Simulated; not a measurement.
# CHB (triplet): one geometry, many settings at distance B1–C2 = 1.353 Å

Aim: run CHB (triplet) at one geometry under a spread of methods and options, and see what each costs and gives.

Computed with an electronic-structure code, Gaussian basis. Level: the settings change from run to run.

25 further runs of the same task are left out: 2 for a mislabelled method, 1 for a known fault of the program, 18 that didn't finish, 4 set aside as unsound or not needed.

### Step 1. The geometry

The geometry derives from a PBE0/def2-TZVP stationary point (not a proven minimum). One bond is set to the value named and the two fragments are kept rigid.

3 atoms, charge 0, spin multiplicity 3.

Atoms are counted from 1 here; the program's logs count them from 0.

Bond lengths: B1–C2 1.353 Å, C2–H3 1.071 Å. Angles: B1–C2–H3 180.0°.

### Step 2. CASCI(2,3)/STO-3G

Contents of in.yaml:

```yaml
crystal:
  periodic: [false, false, false]
  atoms:
    - {symbol: B, position_ang: [0.000000, 0.000000, 1.259200]}
    - {symbol: C, position_ang: [0.000000, 0.000000, -0.094199]}
    - {symbol: H, position_ang: [0.000000, 0.000000, -1.165001]}
basis:
  gaussian: {orbitals: STO-3G}
magnetization: {spin_polarized: false, initial_magnetization: 2}
correlation: {active_space: {window: {electrons: 2, orbitals: 3}, fixed_orbitals: true, states: [{multiplicity: 3, weights: [0.5, 0.5, 1]}]}}
```

The run is started by

```sh
$ dft run in.yaml --threads 1 --pin off --events-out ev --progress --plain --max-ram 2393MiB
```

Log:

```text
Functional definition: HF
  name "HF"
  cite "Fock, Z. Phys. 61, 126 (1930) doi:10.1007/BF01340294"
  parent pbe
  exchange = exact_x
  correlation = 0
167 factors; integrals over basis functions are off by at most 3.3e-8 eV
mean field evaluation 1: about -1687.6518 eV, gradient 1.3e1 eV
mean field evaluation 2: about -1687.6656 eV, gradient 1.3e1 eV
mean field evaluation 4: about -1688.6460 eV, gradient 5.9e0 eV
mean field evaluation 8: about -1688.9281 eV, gradient 3.3e-5 eV
mean field evaluation 16: about -1690.3291 eV, gradient 3.5e-1 eV
mean field evaluation 32: about -1682.4544 eV, gradient 6.5e-1 eV
mean field evaluation 64: about -1683.1353 eV, gradient 4.5e0 eV
mean field -1690.32132247 eV, -62.1181628597 hartree, gradient 2.6e-6 eV, S^2 2.000000; 9 other end points of the search recorded, 0 dependent functions left out
reference -1690.32132247 eV, -62.1181628597 hartree; 7, 5 occupied and 4, 6 virtual orbitals, 167 factors
state -1690.32132247 eV, -62.1181628597 hartree
state -1683.06369829 eV, -61.8514500905 hartree
state -1680.58624672 eV, -61.7604054248 hartree
Total energy: -1683.63937855 eV, -61.8726059499 hartree
```

Wall time 0.09 s (1 thread of Arm Neoverse V2, shared host).

From the report: 2 determinants; active occupations (of the averaged states) 0.75, 0.75, 0.50.

### Step 3. NEVPT2(4,3)/cc-pVDZ

Contents of in.yaml:

```yaml
crystal:
  periodic: [false, false, false]
  atoms:
    - {symbol: B, position_ang: [0.000000, 0.000000, 1.259200]}
    - {symbol: C, position_ang: [0.000000, 0.000000, -0.094199]}
    - {symbol: H, position_ang: [0.000000, 0.000000, -1.165001]}
basis:
  gaussian: {orbitals: cc-pVDZ}
magnetization: {spin_polarized: false, initial_magnetization: 2}
hamiltonian: {pseudopotentials: {relativity: scalar}}
correlation: {method: sc_nevpt2, electrons: valence, active_space: {window: {electrons: 4, orbitals: 3}}}
```

Same command.

Log, cut to the lines that bear on the results:

```text
Functional definition: HF
  name "HF"
  cite "Fock, Z. Phys. 61, 126 (1930) doi:10.1007/BF01340294"
  parent pbe
[...]
312 factors; integrals over basis functions are off by at most 4.8e-4 eV
[...]
mean field -1713.70992571 eV, -62.9776781755 hartree, gradient 8.2e-7 eV, S^2 2.000000; 5 other end points of the search recorded, 0 dependent functions left out
reference -1713.70992571 eV, -62.9776781755 hartree; 7, 5 occupied and 26, 28 virtual orbitals, 312 factors
state -1713.70992571 eV, -62.9776781755 hartree
state -1713.70992571 eV, -62.9776781755 hartree; corrected -1717.82173290 eV, -63.1287843027 hartree
state -1712.77327460 eV, -62.9432568823 hartree
state -1712.77327460 eV, -62.9432568823 hartree; corrected -1716.43359444 eV, -63.0777711554 hartree
state -1713.70992571 eV, -62.9776781755 hartree; corrected -1717.82173290 eV, -63.1287843027 hartree
WARN: 1 active orbitals are nearly empty or full. The corrections depend on them more than the energy does, and are more stable in an active space without them
Total energy: -1717.82173290 eV, -63.1287843027 hartree
Relativity: scalar
```

Wall time 0.33 s (1 thread of Arm Neoverse V2, shared host).

From the report: 2 determinants; active occupations 2.00, 1.00, 1.00. The report marks this result as in doubt.

### Step 4. CCSD on UHF/6-31G

Contents of in.yaml:

```yaml
crystal:
  periodic: [false, false, false]
  atoms:
    - {symbol: B, position_ang: [0.000000, 0.000000, 1.259200]}
    - {symbol: C, position_ang: [0.000000, 0.000000, -0.094199]}
    - {symbol: H, position_ang: [0.000000, 0.000000, -1.165001]}
basis:
  gaussian: {orbitals: 6-31G}
magnetization: {spin_polarized: true, initial_magnetization: 2}
correlation: {method: ccsd, electrons: all}
scf: {omitted_lower_state_checks: [cluster_reference]}
```

Same command.

Log, cut to the lines that bear on the results:

```text
Functional definition: HF
  name "HF"
  cite "Fock, Z. Phys. 61, 126 (1930) doi:10.1007/BF01340294"
  parent pbe
[...]
285 factors; integrals over basis functions are off by at most 2.3e-4 eV
[...]
mean field -1712.54305428 eV, -62.9347964416 hartree, gradient 9.1e-6 eV, S^2 2.086888; 6 other end points of the search recorded, 0 dependent functions left out
reference -1712.54305428 eV, -62.9347964416 hartree; 7, 5 occupied and 13, 15 virtual orbitals, 285 factors
second order -2.82186536 eV of doubles, -0.00000000 eV of singles
cycle   1  -3.12846024 eV  change   -3.1e-1 eV  update   6.6e-2
[...]
cycle  12  -3.43932734 eV  change    5.4e-6 eV  update   1.3e-5
Total energy: -1715.98238163 eV, -63.0611893901 hartree
Checks for a lower state left out: cluster_reference
```

It took 0.39 s on 1 thread of Arm Neoverse V2, shared host.

From the report: ⟨S²⟩ of the determinant 2.087 (pure triplet: 2.00); correlation -3.4393 eV; T1 0.029; largest double amplitude 0.12.

### Step 5. MP2 on ROHF/def2-SVPD

Contents of in.yaml:

```yaml
crystal:
  periodic: [false, false, false]
  atoms:
    - {symbol: B, position_ang: [0.000000, 0.000000, 1.259200]}
    - {symbol: C, position_ang: [0.000000, 0.000000, -0.094199]}
    - {symbol: H, position_ang: [0.000000, 0.000000, -1.165001]}
basis:
  gaussian: {orbitals: def2-SVPD}
magnetization: {spin_polarized: false, initial_magnetization: 2}
correlation: {method: mp2, electrons: outside_noble_gas}
accuracy: high
scf: {lower_state_search: off}
```

Same command.

Log, cut to the lines that bear on the results:

```text
Functional definition: HF
  name "HF"
  cite "Fock, Z. Phys. 61, 126 (1930) doi:10.1007/BF01340294"
  parent pbe
[...]
885 factors; integrals over basis functions are off by at most 3.0e-9 eV
[...]
mean field -1711.71192029 eV, -62.9042528306 hartree, gradient 2.1e-8 eV, S^2 2.000000; 0 other end points of the search recorded, 0 dependent functions left out
2 core orbitals not correlated: weight in the atoms' cores, before any rotation towards them, 1.000 or more for the frozen orbitals, at most 0.000 for the correlated occupied ones
reference -1711.71192029 eV, -62.9042528306 hartree; 5, 3 occupied and 41, 43 virtual orbitals, 885 factors
second order -4.49325939 eV of doubles, -0.05090693 eV of singles
Total energy: -1716.25608661 eV, -63.0712478627 hartree
Checks for a lower state left out: stability, starts, cluster_reference, orbital_swaps, neighbouring_geometries, increment
```

Run time: 0.36 s. Hardware: 1 thread of Arm Neoverse V2, shared host.

### Step 6. MRCISD+Q(6,4)/6-31G

Contents of in.yaml:

```yaml
crystal:
  periodic: [false, false, false]
  atoms:
    - {symbol: B, position_ang: [0.000000, 0.000000, 1.259200]}
    - {symbol: C, position_ang: [0.000000, 0.000000, -0.094199]}
    - {symbol: H, position_ang: [0.000000, 0.000000, -1.165001]}
basis:
  gaussian: {orbitals: 6-31G}
magnetization: {spin_polarized: false, initial_magnetization: 2}
correlation: {method: fic_mrcisd_q, electrons: all, active_space: {window: {electrons: 6, orbitals: 4}}}
```

Same command.

Log, cut to the lines that bear on the results:

```text
Functional definition: HF
  name "HF"
  cite "Fock, Z. Phys. 61, 126 (1930) doi:10.1007/BF01340294"
  parent pbe
[...]
285 factors; integrals over basis functions are off by at most 2.3e-4 eV
[...]
mean field -1712.44152546 eV, -62.9310653260 hartree, gradient 2.1e-6 eV, S^2 2.000000; 5 other end points of the search recorded, 0 dependent functions left out
reference -1712.44152546 eV, -62.9310653260 hartree; 7, 5 occupied and 13, 15 virtual orbitals, 285 factors
state -1712.44152546 eV, -62.9310653260 hartree
contracted CI cycle   1: correlation 0.00000000 eV, 0.0000000000 hartree, residual 1.44e1 eV
contracted CI cycle   2: correlation -3.15331191 eV, -0.1158820752 hartree, residual 2.76e0 eV
contracted CI cycle   3: correlation -3.33393494 eV, -0.1225198490 hartree, residual 9.16e-1 eV
contracted CI cycle   4: correlation -3.35264898 eV, -0.1232075775 hartree, residual 3.12e-1 eV
[...]
contracted CI cycle   2: correlation -2.81381320 eV, -0.1034057276 hartree, residual 2.94e0 eV
contracted CI cycle   3: correlation -2.99189806 eV, -0.1099502258 hartree, residual 1.25e0 eV
contracted CI cycle   4: correlation -3.01781660 eV, -0.1109027145 hartree, residual 5.83e-1 eV
contracted CI cycle   5: correlation -3.02184788 eV, -0.1110508615 hartree, residual 1.74e-1 eV
contracted CI cycle   6: correlation -3.02223601 eV, -0.1110651247 hartree, residual 4.50e-2 eV
contracted CI cycle   7: correlation -3.02226747 eV, -0.1110662810 hartree, residual 1.35e-2 eV
contracted CI cycle   8: correlation -3.02227014 eV, -0.1110663789 hartree, residual 4.31e-3 eV
contracted CI cycle   9: correlation -3.02227037 eV, -0.1110663874 hartree, residual 1.47e-3 eV
state -1711.34205896 eV, -62.8906606774 hartree; corrected -1714.62984015 eV, -63.0114844076 hartree
state -1712.44152546 eV, -62.9310653260 hartree; corrected -1716.08206452 eV, -63.0648526689 hartree
WARN: 2 active orbitals are nearly empty or full. The corrections depend on them more than the energy does, and are more stable in an active space without them
Total energy: -1716.08206452 eV, -63.0648526689 hartree
```

Run time: 0.54 s. Hardware: 1 thread of Arm Neoverse V2, shared host.

From the report: 4 determinants; active occupations 2.00, 2.00, 1.00, 1.00. The report marks this result as in doubt.

### Step 7. BCCD on ROHF/6-31G

Contents of in.yaml:

```yaml
crystal:
  periodic: [false, false, false]
  atoms:
    - {symbol: B, position_ang: [0.000000, 0.000000, 1.259200]}
    - {symbol: C, position_ang: [0.000000, 0.000000, -0.094199]}
    - {symbol: H, position_ang: [0.000000, 0.000000, -1.165001]}
basis:
  gaussian: {orbitals: 6-31G, point_charges: [{charge: 1.00, position_ang: [2.568, -0.767, -0.223]}]}
magnetization: {spin_polarized: false, initial_magnetization: 2}
correlation: {method: bccd, electrons: outside_noble_gas}
output: {forces: true}
```

The command is unchanged.

Log, cut to the lines that bear on the results:

```text
Functional definition: HF
  name "HF"
  cite "Fock, Z. Phys. 61, 126 (1930) doi:10.1007/BF01340294"
  parent pbe
[...]
285 factors; integrals over basis functions are off by at most 2.3e-4 eV
[...]
mean field -1713.09575909 eV, -62.9551079685 hartree, gradient 1.8e-6 eV, S^2 2.000000; 7 other end points of the search recorded, 0 dependent functions left out
[...]
determinant -1713.09575909 eV, -62.9551079685 hartree, with singles and doubles -1716.45700156 eV, -63.0786313511 hartree
determinant -1712.60716451 eV, -62.9371524488 hartree, with singles and doubles -1716.01717320 eV, -63.0624679569 hartree
determinant -1713.09575909 eV, -62.9551079685 hartree, with singles and doubles -1716.45866578 eV, -63.0786925100 hartree
determinant -1712.60716451 eV, -62.9371524488 hartree, with singles and doubles -1716.01911088 eV, -63.0625391653 hartree
2 core orbitals not correlated: weight in the atoms' cores, before any rotation towards them, 1.000 or more for the frozen orbitals, at most 0.000 for the correlated occupied ones
reference -1713.09575909 eV, -62.9551079685 hartree; 5, 3 occupied and 13, 15 virtual orbitals, 285 factors
second order -2.79173011 eV of doubles, -0.02446904 eV of singles
cycle   1  -3.35332759 eV  change    9.6e-3 eV  update   1.2e-2
[...]
cycle  15  -3.35092100 eV  change   -1.1e-7 eV  update   2.3e-7
[...]
Total energy: -1716.44668009 eV, -63.0782520439 hartree
Atom 0 at     0.000000     0.000000     1.259200 Å, force    -0.057799     0.017263     1.932596 eV/Å
Atom 1 at     0.000000     0.000000    -0.094199 Å, force     1.156517    -0.345424    -1.655835 eV/Å
Atom 2 at     0.000000     0.000000    -1.165001 Å, force    -0.493074     0.147269    -0.482278 eV/Å
Dipole moment:    -0.169116     0.050511    -0.023240 e Å
```

Run time: 0.81 s. Hardware: 1 thread of Arm Neoverse V2, shared host.

From the report: correlation -3.3509 eV; largest double amplitude 0.11.

### Step 8. BCCD(T) on ROHF/6-31G

Contents of in.yaml:

```yaml
crystal:
  periodic: [false, false, false]
  atoms:
    - {symbol: B, position_ang: [0.000000, 0.000000, 1.259200]}
    - {symbol: C, position_ang: [0.000000, 0.000000, -0.094199]}
    - {symbol: H, position_ang: [0.000000, 0.000000, -1.165001]}
basis:
  gaussian: {orbitals: 6-31G}
magnetization: {spin_polarized: false, initial_magnetization: 2}
correlation: {method: bccd_t, electrons: all}
scf: {omitted_lower_state_checks: [cluster_reference]}
```

Launched as before.

Log, cut to the lines that bear on the results:

```text
Functional definition: HF
  name "HF"
  cite "Fock, Z. Phys. 61, 126 (1930) doi:10.1007/BF01340294"
  parent pbe
[...]
285 factors; integrals over basis functions are off by at most 2.3e-4 eV
[...]
mean field -1712.44152546 eV, -62.9310653260 hartree, gradient 2.1e-6 eV, S^2 2.000000; 5 other end points of the search recorded, 0 dependent functions left out
reference -1712.44152546 eV, -62.9310653260 hartree; 7, 5 occupied and 13, 15 virtual orbitals, 285 factors
second order -2.95509535 eV of doubles, -0.02457481 eV of singles
cycle   1  -3.30286434 eV  change   -3.2e-1 eV  update   6.6e-2
[...]
cycle  12  -3.52896959 eV  change   -4.3e-6 eV  update   1.4e-5
perturbative correction -0.11848776 eV, -0.0043543450 hartree
Total energy: -1716.08898282 eV, -63.0651069116 hartree
Checks for a lower state left out: cluster_reference
```

Wall time 0.42 s (1 thread of Arm Neoverse V2, shared host).

From the report: correlation -3.6475 eV; largest double amplitude 0.12.

### Step 9. CCSD/6-31G

Contents of in.yaml:

```yaml
crystal:
  periodic: [false, false, false]
  atoms:
    - {symbol: B, position_ang: [0.000000, 0.000000, 1.259200]}
    - {symbol: C, position_ang: [0.000000, 0.000000, -0.094199]}
    - {symbol: H, position_ang: [0.000000, 0.000000, -1.165001]}
basis:
  gaussian: {orbitals: 6-31G}
magnetization: {spin_polarized: true, initial_magnetization: 2}
hamiltonian: {xc: {name: B3LYP}}
correlation: {method: ccsd, electrons: valence}
```

The command is unchanged.

Log, cut to the lines that bear on the results:

```text
Functional definition: B3LYP
  name "B3LYP"
  cite "Stephens, Devlin, Chabalowski & Frisch, J. Phys. Chem. 98, 11623 (1994) doi:10.1021/j100096a001"
  cite "Becke, Phys. Rev. A 38, 3098 (1988) doi:10.1103/PhysRevA.38.3098"
  cite "Lee, Yang & Parr, Phys. Rev. B 37, 785 (1988) doi:10.1103/PhysRevB.37.785"
  cite "Vosko, Wilk & Nusair, Can. J. Phys. 58, 1200 (1980) doi:10.1139/p80-159"
[...]
285 factors; integrals over basis functions are off by at most 2.3e-4 eV
[...]
mean field -1723.19027684 eV, -63.3260746535 hartree, gradient 3.7e-6 eV, S^2 2.005417; 3 other end points of the search recorded, 0 dependent functions left out
2 core orbitals not correlated: weight in the atoms' cores, before any rotation towards them, 1.000 or more for the frozen orbitals, at most 0.000 for the correlated occupied ones
reference -1712.33034205 eV, -62.9269794111 hartree; 5, 3 occupied and 13, 15 virtual orbitals, 285 factors
second order -3.02599069 eV of doubles, -0.11602138 eV of singles
cycle   1  -3.33018145 eV  change   -1.9e-1 eV  update   5.8e-2
[...]
cycle  12  -3.54843213 eV  change   -2.0e-6 eV  update   6.5e-6
Total energy: -1715.87877418 eV, -63.0573818867 hartree
```

Wall time 0.81 s (1 thread of Arm Neoverse V2, shared host).

From the report: ⟨S²⟩ of the determinant 2.005 (pure triplet: 2.00); correlation -3.5484 eV; T1 0.011; largest double amplitude 0.12. The orbitals are Kohn-Sham ones, so correlation energy and T1 don't compare with those on Hartree-Fock orbitals.

### Step 10. CASCI(8,7)/STO-3G

Contents of in.yaml:

```yaml
crystal:
  periodic: [false, false, false]
  atoms:
    - {symbol: B, position_ang: [0.000000, 0.000000, 1.259200]}
    - {symbol: C, position_ang: [0.000000, 0.000000, -0.094199]}
    - {symbol: H, position_ang: [0.000000, 0.000000, -1.165001]}
basis:
  gaussian: {orbitals: STO-3G}
magnetization: {spin_polarized: false, initial_magnetization: 2}
correlation: {active_space: {window: {electrons: 8, orbitals: 7}, fixed_orbitals: true}}
```

The command is unchanged.

Log, cut to the lines that bear on the results:

```text
Functional definition: HF
  name "HF"
  cite "Fock, Z. Phys. 61, 126 (1930) doi:10.1007/BF01340294"
  parent pbe
[...]
139 factors; integrals over basis functions are off by at most 6.9e-5 eV
[...]
a density is far from that of the atoms, so the factors are made again for it
144 factors; integrals over basis functions are off by at most 1.6e-5 eV
[...]
mean field -1690.32129343 eV, -62.1181617925 hartree, gradient 1.0e-6 eV, S^2 2.000000; 6 other end points of the search recorded, 0 dependent functions left out
reference -1690.32129343 eV, -62.1181617925 hartree; 7, 5 occupied and 4, 6 virtual orbitals, 144 factors
state -1692.06273769 eV, -62.1821586888 hartree
Total energy: -1692.06273769 eV, -62.1821586888 hartree
```

Wall time 0.15 s (1 thread of Arm Neoverse V2, shared host).

From the report: 304 determinants; active occupations 2.00, 1.99, 1.90, 1.00, 0.98, 0.10, 0.03.

### Step 11. The runs in one table

Where basis and cores are those of an earlier FCI/6-31G run (-1716.0651 eV), and the state is the same kind, the miss against it is given. † marks a result that the program doubts.

```
                                     level         correlated  functions  energy (eV)  from FCI (meV)    time
CASCI(2,3)/STO-3G (mean of several states)                            11   -1683.6394                  0.09 s
    NEVPT2(4,3)/cc-pVDZ (relativity set) †            valence         33   -1717.8217                  0.33 s
                         CCSD on UHF/6-31G                all         20   -1715.9824                  0.39 s
                     MP2 on ROHF/def2-SVPD  outside noble gas         48   -1716.2561                  0.36 s
                     MRCISD+Q(6,4)/6-31G †                all         20   -1716.0821                  0.54 s
BCCD on ROHF/6-31G (beside a point charge)  outside noble gas         20   -1716.4467                  0.81 s
                     BCCD(T) on ROHF/6-31G                all         20   -1716.0890                  0.42 s
            CCSD/6-31G (on B3LYP orbitals)            valence         20   -1715.8788           186.4  0.81 s
                         CASCI(8,7)/STO-3G                            11   -1692.0627                  0.15 s
```

### Step 12. Summary of results

| quantity | value |
| --- | --- |
| runs | 9 |
| quickest | CASCI(2,3)/STO-3G (mean of several states), 0.09 s |
| slowest | BCCD on ROHF/6-31G (beside a point charge), 0.81 s |

In words: Total energies in different bases, with other cores or another treatment of relativity can't be set against each other. BCCD on ROHF/6-31G (beside a point charge) took 9 times as long as CASCI(2,3)/STO-3G (mean of several states); the jobs differ in more than the method. Cores frozen from Kohn-Sham orbitals shift the total energy.
